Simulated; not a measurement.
# Energy ranking of CdCO3 structures

All numbers below come from DFT PBE, scalar-relativistic, plane waves, PAW. All cells share a 420 eV cutoff and Γ-centred k meshes spaced at most 0.3 Å⁻¹ (0.19 for metals, 2π included).

These are static lattice energies at zero pressure. Larger cells and other orderings weren't all tried, so the list isn't exhaustive. The k mesh leaves about 4 meV/atom of noise in metals. Weakly bound directions are ill-defined at this level, which has no dispersion term (CdCO3 P4/mmm, CdCO3 P4mm). Magnetic atoms first started from parallel or listed moments, and other orders weren't tried. A dash marks a run without spin. The functional can misorder magnetic and non-magnetic phases.

```csv
#,started from,space group,atoms,V (Å³/atom),ΔE (meV/atom),gap on mesh (eV),net m per atom / largest site m (μB)
1,database cell,R-3c (No. 167),10,12.0,0,2.64,-
2,"sites of a reported KIO3 cell, changed",R3m (No. 160),5,11.7,160,1.06,-
3,"sites of a reported CaTiO3 cell, changed",P4/mmm (No. 123),5,12.4,1786,0.00,-
4,cubic perovskite type,Pm-3m (No. 221),5,8.9,1900,0.00,-
5,"sites of a reported CeBPt3 cell, changed",P4mm (No. 99),5,14.1,2331,0.00,0.17 / 0.79
6,"tetragonal perovskite type, changed",P4mm (No. 99),5,12.7,2376,0.00,-
```

The lowest structure: Space group R-3c (No. 167), trigonal, a = 4.998 Å, c = 16.638 Å. Around Cd lie 6 O at 2.34 Å; C is coordinated by 3 O at 1.30 Å; O has 1 C at 1.30 Å. Its energy against the elements is -1.349 eV/atom. Formation energies are uncorrected and refer to the lowest elemental structures computed at the same level (O₂ as a molecule).

```cif
data_structure
_symmetry_space_group_name_H-M 'R-3c:H'
_symmetry_Int_Tables_number 167
_cell_length_a 4.9985
_cell_length_b 4.9985
_cell_length_c 16.6379
_cell_angle_alpha 90.000
_cell_angle_beta 90.000
_cell_angle_gamma 120.000
_cell_volume 360.00
loop_
_atom_site_label
_atom_site_type_symbol
_atom_site_symmetry_multiplicity
_atom_site_Wyckoff_symbol
_atom_site_fract_x
_atom_site_fract_y
_atom_site_fract_z
_atom_site_occupancy
Cd1 Cd 6 b 0.00000 0.00000 0.50000 1
C1 C 6 a 0.33333 0.66667 0.41667 1
O1 O 18 e 0.59253 0.66667 0.41667 1
```

The second: Space group R3m (No. 160), trigonal, a = 4.965 Å, c = 8.190 Å. Around Cd lie 3 O at 2.37 Å and 6 O at 2.66 Å (next C at 3.04 Å); C has 3 O at 1.29 Å; around O lie 1 C at 1.29 Å.

Time and hardware: 12 of the runs behind this (inputs of 2 to 10 atoms) needed 2.5 s to 11 min of wall time each (median 37 s), on 1 to 2 threads of Arm Neoverse V1 or Intel Xeon at 2.7 GHz (where recorded). Among them: PBE cell relaxation (8 runs, 2 to 10 atoms), 12 s to 11 min each on 1 to 2 threads; PBE relaxation (2 atoms), 87 s on one thread. Launch command of the longest: `dft run input.yaml --threads 1 --pin off --max-ram 2560MiB --backend cpu --events-out ev --progress --plain --runs-dir out`. This isn't a like-for-like benchmark. Some hosts were shared, and the program was a development build.
